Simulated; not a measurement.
**hcp Mg**

Computed with PBE (plane waves, PAW).

Settings: plane-wave cutoff 500 eV, 4×4×3 k mesh (along the axes of the cell as run), Fermi–Dirac smearing 0.1 eV, cell of 96 sites, scalar-relativistic PAW data made under PBE.

Cell: relaxed at this level.

```
Property                                      Value
------------------------------------------  -------
vacancy formation energy                    0.77 eV
vacancy formation energy before relaxation  0.79 eV
```

Measured, for comparison: vacancy formation energy 0.73 ± 0.2 eV (midpoint of the printed range, monovacancy, our sources range from 0.73 to 0.79; as tabulated in Houze et al. (2007), arXiv:0708.0075). Computed (rounded) less measured: vacancy formation energy not scored (a reference that its source doubts or gives as a wide range).

Note: energies are extrapolated to zero smearing, and mesh and cell size move such values by some hundredths of an eV or more.

Static lattice: no zero-point or thermal effects.
